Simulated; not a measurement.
# SiCl (doublet): PBE, r2SCAN, B97M-V, PBE0, B3LYP over a scan of the distance Si1–Cl2, cc-pVTZ, part 2 of 3

Gaussian basis; cc-pVTZ, all electrons in the functionals. Earlier steps stand in the parts before.

## 13. r2SCAN, 5.675 Å

File in.yaml:

```yaml
crystal:
  periodic: [false, false, false]
  atoms:
    - {symbol: Si, position_ang: [0.000000, 0.000000, 0.000000]}
    - {symbol: Cl, position_ang: [0.000000, 0.000000, 5.675000]}
basis:
  gaussian: {orbitals: cc-pVTZ}
magnetization: {spin_polarized: true, initial_magnetization: 1}
hamiltonian: {xc: {name: r2SCAN}}
```

Run with:

```sh
$ dft run in.yaml --threads 1 --pin off --events-out ev --progress --plain --max-ram 4096MiB --backend cpu
```

The log of the run (excerpt; [...] marks lines left out):

```text
Functional definition: r2SCAN
  name "r2SCAN"
  cite "Furness, Kaplan, Ning, Perdew & Sun, J. Phys. Chem. Lett. 11, 8208 (2020) doi:10.1021/acs.jpclett.0c02405"
  cite "Furness, Kaplan, Ning, Perdew & Sun, J. Phys. Chem. Lett. 11, 9248 (2020) doi:10.1021/acs.jpclett.0c03077"
  parent r2scan
[...]
548 factors; their error is unknown
[...]
mean field -20394.43344768 eV, -749.4816053586 hartree, gradient 1.4e-6 eV, S^2 1.503212; 13 other end points of the search recorded, 0 dependent functions left out
reference -20394.43345947 eV, -749.4816057921 hartree; 16, 15 occupied and 52, 53 virtual orbitals, 548 factors
Total energy: -20394.43345947 eV, -749.4816057921 hartree
```

Wall time 55 s (1 thread of AMD EPYC 7R13, shared host); peak memory 0.25 GiB.

From the report: ⟨S²⟩ of the determinant 1.503 (pure doublet: 0.75). The determinant of r2SCAN (⟨S²⟩ 1.50) is far from a pure spin state, so its energy mixes those of several spin states; that is harmless only where they are near-degenerate.

From 2.067 Å: +4.139 eV.

## 14. B97M-V, 1.856 Å

File in.yaml:

```yaml
crystal:
  periodic: [false, false, false]
  atoms:
    - {symbol: Si, position_ang: [0.000000, 0.000000, 0.000000]}
    - {symbol: Cl, position_ang: [0.000000, 0.000000, 1.856000]}
basis:
  gaussian: {orbitals: cc-pVTZ}
magnetization: {spin_polarized: true, initial_magnetization: 1}
hamiltonian: {xc: {name: B97M-V}}
```

Launched as before.

The log of the run (excerpt; [...] marks lines left out):

```text
Functional definition: B97M-V
  name "B97M-V"
  cite "Mardirossian & Head-Gordon, J. Chem. Phys. 142, 074111 (2015) doi:10.1063/1.4907719"
  cite "Becke, J. Chem. Phys. 107, 8554 (1997) doi:10.1063/1.475007"
  cite "Vydrov & Van Voorhis, J. Chem. Phys. 133, 244103 (2010) doi:10.1063/1.3521275"
  # Of w^i u^j: cxij and so on, Table III.
[...]
  gx(w, u) = cx00 + cx01*u + cx02*u^2 + (cx10 + cx11*u)*w
[...]
  gos(w, u) = cos00 + cos01*u + cos03*u^3 + cos10*w + cos32*w^3*u^2
[...]
      + integral(e_c_pw_mod_opposite_spin*gos(b97_w_opposite, b97_u_opposite)) + vv10(b, c)
548 factors; their error is unknown
[...]
mean field -20394.33475686 eV, -749.4779785381 hartree, gradient 6.1e-5 eV, S^2 0.754987; 1 other end points of the search recorded, 0 dependent functions left out
reference -20394.33479337 eV, -749.4779798796 hartree; 16, 15 occupied and 52, 53 virtual orbitals, 548 factors
Total energy: -20394.33479337 eV, -749.4779798796 hartree
```

Wall time 4.7 s (1 thread of AMD EPYC 7R13, shared host); peak memory 0.25 GiB.

From the report: ⟨S²⟩ of the determinant 0.755 (pure doublet: 0.75).

## 15. B97M-V, 2.067 Å

in.yaml: that of step 14 with these lines changed.

```diff
@@ -4,3 +4,3 @@
     - {symbol: Si, position_ang: [0.000000, 0.000000, 0.000000]}
-    - {symbol: Cl, position_ang: [0.000000, 0.000000, 1.856000]}
+    - {symbol: Cl, position_ang: [0.000000, 0.000000, 2.067100]}
 basis:
```

Launched as before.

The log of the run (excerpt; [...] marks lines left out):

```text
Functional definition: B97M-V
  name "B97M-V"
  cite "Mardirossian & Head-Gordon, J. Chem. Phys. 142, 074111 (2015) doi:10.1063/1.4907719"
  cite "Becke, J. Chem. Phys. 107, 8554 (1997) doi:10.1063/1.475007"
  cite "Vydrov & Van Voorhis, J. Chem. Phys. 133, 244103 (2010) doi:10.1063/1.3521275"
  # Of w^i u^j: cxij and so on, Table III.
[...]
  gx(w, u) = cx00 + cx01*u + cx02*u^2 + (cx10 + cx11*u)*w
[...]
  gos(w, u) = cos00 + cos01*u + cos03*u^3 + cos10*w + cos32*w^3*u^2
[...]
      + integral(e_c_pw_mod_opposite_spin*gos(b97_w_opposite, b97_u_opposite)) + vv10(b, c)
548 factors; their error is unknown
[...]
mean field -20394.87481033 eV, -749.4978251371 hartree, gradient 8.3e-5 eV, S^2 0.755381; 1 other end points of the search recorded, 0 dependent functions left out
reference -20394.87484722 eV, -749.4978264927 hartree; 16, 15 occupied and 52, 53 virtual orbitals, 548 factors
Total energy: -20394.87484722 eV, -749.4978264927 hartree
```

Wall time 4.6 s (1 thread of AMD EPYC 7R13, shared host); peak memory 0.25 GiB.

From the report: ⟨S²⟩ of the determinant 0.755 (pure doublet: 0.75).

## 16. B97M-V, 2.287 Å

in.yaml: that of step 15 with these lines changed.

```diff
@@ -4,3 +4,3 @@
     - {symbol: Si, position_ang: [0.000000, 0.000000, 0.000000]}
-    - {symbol: Cl, position_ang: [0.000000, 0.000000, 2.067100]}
+    - {symbol: Cl, position_ang: [0.000000, 0.000000, 2.287000]}
 basis:
```

Launched as before.

The log of the run (excerpt; [...] marks lines left out):

```text
Functional definition: B97M-V
  name "B97M-V"
  cite "Mardirossian & Head-Gordon, J. Chem. Phys. 142, 074111 (2015) doi:10.1063/1.4907719"
  cite "Becke, J. Chem. Phys. 107, 8554 (1997) doi:10.1063/1.475007"
  cite "Vydrov & Van Voorhis, J. Chem. Phys. 133, 244103 (2010) doi:10.1063/1.3521275"
  # Of w^i u^j: cxij and so on, Table III.
[...]
  gx(w, u) = cx00 + cx01*u + cx02*u^2 + (cx10 + cx11*u)*w
[...]
  gos(w, u) = cos00 + cos01*u + cos03*u^3 + cos10*w + cos32*w^3*u^2
[...]
      + integral(e_c_pw_mod_opposite_spin*gos(b97_w_opposite, b97_u_opposite)) + vv10(b, c)
548 factors; their error is unknown
[...]
mean field -20394.60483549 eV, -749.4879037445 hartree, gradient 2.8e-5 eV, S^2 0.755839; 1 other end points of the search recorded, 0 dependent functions left out
reference -20394.60487283 eV, -749.4879051170 hartree; 16, 15 occupied and 52, 53 virtual orbitals, 548 factors
Total energy: -20394.60487283 eV, -749.4879051170 hartree
```

It took 4.4 s on 1 thread of AMD EPYC 7R13, shared host; peak memory 0.25 GiB.

From the report: ⟨S²⟩ of the determinant 0.756 (pure doublet: 0.75).

From 2.067 Å: +0.270 eV.

## 17. B97M-V, 2.803 Å

in.yaml: that of step 16 with these lines changed.

```diff
@@ -4,3 +4,3 @@
     - {symbol: Si, position_ang: [0.000000, 0.000000, 0.000000]}
-    - {symbol: Cl, position_ang: [0.000000, 0.000000, 2.287000]}
+    - {symbol: Cl, position_ang: [0.000000, 0.000000, 2.803000]}
 basis:
```

The command is unchanged.

The log of the run (excerpt; [...] marks lines left out):

```text
Functional definition: B97M-V
  name "B97M-V"
  cite "Mardirossian & Head-Gordon, J. Chem. Phys. 142, 074111 (2015) doi:10.1063/1.4907719"
  cite "Becke, J. Chem. Phys. 107, 8554 (1997) doi:10.1063/1.475007"
  cite "Vydrov & Van Voorhis, J. Chem. Phys. 133, 244103 (2010) doi:10.1063/1.3521275"
  # Of w^i u^j: cxij and so on, Table III.
[...]
  gx(w, u) = cx00 + cx01*u + cx02*u^2 + (cx10 + cx11*u)*w
[...]
  gos(w, u) = cos00 + cos01*u + cos03*u^3 + cos10*w + cos32*w^3*u^2
[...]
      + integral(e_c_pw_mod_opposite_spin*gos(b97_w_opposite, b97_u_opposite)) + vv10(b, c)
548 factors; their error is unknown
[...]
mean field -20393.20572241 eV, -749.4364872872 hartree, gradient 4.8e-5 eV, S^2 0.758574; 4 other end points of the search recorded, 0 dependent functions left out
reference -20393.20576184 eV, -749.4364887365 hartree; 16, 15 occupied and 52, 53 virtual orbitals, 548 factors
Total energy: -20393.20576184 eV, -749.4364887365 hartree
```

It took 11 s on 1 thread of AMD EPYC 7R13, shared host; peak memory 0.25 GiB.

From the report: ⟨S²⟩ of the determinant 0.759 (pure doublet: 0.75).

From 2.067 Å: +1.669 eV.

## 18. B97M-V, 3.776 Å

in.yaml: that of step 17 with these lines changed.

```diff
@@ -4,3 +4,3 @@
     - {symbol: Si, position_ang: [0.000000, 0.000000, 0.000000]}
-    - {symbol: Cl, position_ang: [0.000000, 0.000000, 2.803000]}
+    - {symbol: Cl, position_ang: [0.000000, 0.000000, 3.776000]}
 basis:
```

Launched as before.

The log of the run (excerpt; [...] marks lines left out):

```text
Functional definition: B97M-V
  name "B97M-V"
  cite "Mardirossian & Head-Gordon, J. Chem. Phys. 142, 074111 (2015) doi:10.1063/1.4907719"
  cite "Becke, J. Chem. Phys. 107, 8554 (1997) doi:10.1063/1.475007"
  cite "Vydrov & Van Voorhis, J. Chem. Phys. 133, 244103 (2010) doi:10.1063/1.3521275"
  # Of w^i u^j: cxij and so on, Table III.
[...]
  gx(w, u) = cx00 + cx01*u + cx02*u^2 + (cx10 + cx11*u)*w
[...]
  gos(w, u) = cos00 + cos01*u + cos03*u^3 + cos10*w + cos32*w^3*u^2
[...]
      + integral(e_c_pw_mod_opposite_spin*gos(b97_w_opposite, b97_u_opposite)) + vv10(b, c)
548 factors; their error is unknown
[...]
mean field -20391.39463883 eV, -749.3699311931 hartree, gradient 5.5e-7 eV, S^2 1.107964; 12 other end points of the search recorded, 0 dependent functions left out
reference -20391.39468283 eV, -749.3699328101 hartree; 16, 15 occupied and 52, 53 virtual orbitals, 548 factors
Total energy: -20391.39468283 eV, -749.3699328101 hartree
```

Run time: 22 s. Hardware: 1 thread of AMD EPYC 7R13, shared host; peak memory 0.25 GiB.

From the report: ⟨S²⟩ of the determinant 1.108 (pure doublet: 0.75).

From 2.067 Å: +3.480 eV.

## 19. B97M-V, 5.675 Å

in.yaml: that of step 18 with these lines changed.

```diff
@@ -4,3 +4,3 @@
     - {symbol: Si, position_ang: [0.000000, 0.000000, 0.000000]}
-    - {symbol: Cl, position_ang: [0.000000, 0.000000, 3.776000]}
+    - {symbol: Cl, position_ang: [0.000000, 0.000000, 5.675000]}
 basis:
```

Same command.

The log of the run (excerpt; [...] marks lines left out):

```text
Functional definition: B97M-V
  name "B97M-V"
  cite "Mardirossian & Head-Gordon, J. Chem. Phys. 142, 074111 (2015) doi:10.1063/1.4907719"
  cite "Becke, J. Chem. Phys. 107, 8554 (1997) doi:10.1063/1.475007"
  cite "Vydrov & Van Voorhis, J. Chem. Phys. 133, 244103 (2010) doi:10.1063/1.3521275"
  # Of w^i u^j: cxij and so on, Table III.
[...]
  gx(w, u) = cx00 + cx01*u + cx02*u^2 + (cx10 + cx11*u)*w
[...]
  gos(w, u) = cos00 + cos01*u + cos03*u^3 + cos10*w + cos32*w^3*u^2
[...]
      + integral(e_c_pw_mod_opposite_spin*gos(b97_w_opposite, b97_u_opposite)) + vv10(b, c)
548 factors; their error is unknown
[...]
mean field -20390.73618877 eV, -749.3457335997 hartree, gradient 8.9e-6 eV, S^2 1.468573; 19 other end points of the search recorded, 0 dependent functions left out
reference -20390.73623927 eV, -749.3457354559 hartree; 16, 15 occupied and 52, 53 virtual orbitals, 548 factors
Total energy: -20390.73623927 eV, -749.3457354559 hartree
```

It took 84 s on 1 thread of AMD EPYC 7R13, shared host; peak memory 0.25 GiB.

From the report: ⟨S²⟩ of the determinant 1.469 (pure doublet: 0.75). The determinant of B97M-V (⟨S²⟩ 1.47) is far from a pure spin state, so its energy mixes those of several spin states; that is harmless only where they are near-degenerate.

From 2.067 Å: +4.139 eV.

## 20. PBE0, 1.856 Å

File in.yaml:

```yaml
crystal:
  periodic: [false, false, false]
  atoms:
    - {symbol: Si, position_ang: [0.000000, 0.000000, 0.000000]}
    - {symbol: Cl, position_ang: [0.000000, 0.000000, 1.856000]}
basis:
  gaussian: {orbitals: cc-pVTZ}
magnetization: {spin_polarized: true, initial_magnetization: 1}
hamiltonian: {xc: {name: PBE0}}
output: {forces: true, orbitals: {seedname: orbitals}}
```

The command is unchanged.

The log of the run (excerpt; [...] marks lines left out):

```text
Functional definition: PBE0
  name "PBE0"
  cite "Adamo & Barone, J. Chem. Phys. 110, 6158 (1999) doi:10.1063/1.478522"
  cite "Perdew, Burke & Ernzerhof, Phys. Rev. Lett. 77, 3865 (1996) doi:10.1103/PhysRevLett.77.3865"
  parent pbe
[...]
583 factors; their error is unknown
[...]
mean field -20392.22686915 eV, -749.4005150934 hartree, gradient 6.2e-5 eV, S^2 0.757648; 0 other end points of the search recorded, 0 dependent functions left out
[...]
reference -20392.22688872 eV, -749.4005158128 hartree; 16, 15 occupied and 52, 53 virtual orbitals, 583 factors
Total energy: -20392.22688872 eV, -749.4005158128 hartree
Atom 0 at     0.000000     0.000000     0.000000 Å, force    -0.000000     0.000000    -6.019772 eV/Å
Atom 1 at     0.000000     0.000000     1.856000 Å, force     0.000000    -0.000000     6.019772 eV/Å
Dipole moment:     0.000000     0.000000     0.105251 e Å
```

Wall time 1.6 s (1 thread of AMD EPYC 7R13, shared host); peak memory 0.25 GiB.

From the report: ⟨S²⟩ of the determinant 0.758 (pure doublet: 0.75).

## 21. PBE0, 2.067 Å

in.yaml: that of step 20 with these lines changed.

```diff
@@ -4,3 +4,3 @@
     - {symbol: Si, position_ang: [0.000000, 0.000000, 0.000000]}
-    - {symbol: Cl, position_ang: [0.000000, 0.000000, 1.856000]}
+    - {symbol: Cl, position_ang: [0.000000, 0.000000, 2.067100]}
 basis:
```

Same command.

The log of the run (excerpt; [...] marks lines left out):

```text
Functional definition: PBE0
  name "PBE0"
  cite "Adamo & Barone, J. Chem. Phys. 110, 6158 (1999) doi:10.1063/1.478522"
  cite "Perdew, Burke & Ernzerhof, Phys. Rev. Lett. 77, 3865 (1996) doi:10.1103/PhysRevLett.77.3865"
  parent pbe
[...]
583 factors; their error is unknown
[...]
mean field -20392.78638614 eV, -749.4210769635 hartree, gradient 2.5e-5 eV, S^2 0.757446; 0 other end points of the search recorded, 0 dependent functions left out
[...]
reference -20392.78640605 eV, -749.4210776954 hartree; 16, 15 occupied and 52, 53 virtual orbitals, 583 factors
Total energy: -20392.78640605 eV, -749.4210776954 hartree
Atom 0 at     0.000000     0.000000     0.000000 Å, force     0.000000     0.000000    -0.164012 eV/Å
Atom 1 at     0.000000     0.000000     2.067100 Å, force    -0.000000    -0.000000     0.164012 eV/Å
Dipole moment:     0.000000    -0.000000    -0.165102 e Å
```

Run time: 1.1 s. Hardware: 1 thread of AMD EPYC 7R13, shared host; peak memory 0.25 GiB.

From the report: ⟨S²⟩ of the determinant 0.757 (pure doublet: 0.75).

## 22. PBE0, 2.287 Å

in.yaml: that of step 21 with these lines changed.

```diff
@@ -4,3 +4,3 @@
     - {symbol: Si, position_ang: [0.000000, 0.000000, 0.000000]}
-    - {symbol: Cl, position_ang: [0.000000, 0.000000, 2.067100]}
+    - {symbol: Cl, position_ang: [0.000000, 0.000000, 2.287000]}
 basis:
```

Same command.

The log of the run (excerpt; [...] marks lines left out):

```text
Functional definition: PBE0
  name "PBE0"
  cite "Adamo & Barone, J. Chem. Phys. 110, 6158 (1999) doi:10.1063/1.478522"
  cite "Perdew, Burke & Ernzerhof, Phys. Rev. Lett. 77, 3865 (1996) doi:10.1103/PhysRevLett.77.3865"
  parent pbe
[...]
583 factors; their error is unknown
[...]
mean field -20392.52313300 eV, -749.4114025892 hartree, gradient 4.0e-5 eV, S^2 0.757218; 0 other end points of the search recorded, 0 dependent functions left out
[...]
reference -20392.52315344 eV, -749.4114033401 hartree; 16, 15 occupied and 52, 53 virtual orbitals, 583 factors
Total energy: -20392.52315344 eV, -749.4114033401 hartree
Atom 0 at     0.000000     0.000000     0.000000 Å, force    -0.000000     0.000000     2.161368 eV/Å
Atom 1 at     0.000000     0.000000     2.287000 Å, force    -0.000000    -0.000000    -2.161368 eV/Å
Dipole moment:    -0.000000    -0.000000    -0.450085 e Å
```

Wall time 1.2 s (1 thread of AMD EPYC 7R13, shared host); peak memory 0.25 GiB.

From the report: ⟨S²⟩ of the determinant 0.757 (pure doublet: 0.75).

From 2.067 Å: +0.263 eV.

[end of part 2 of 3]
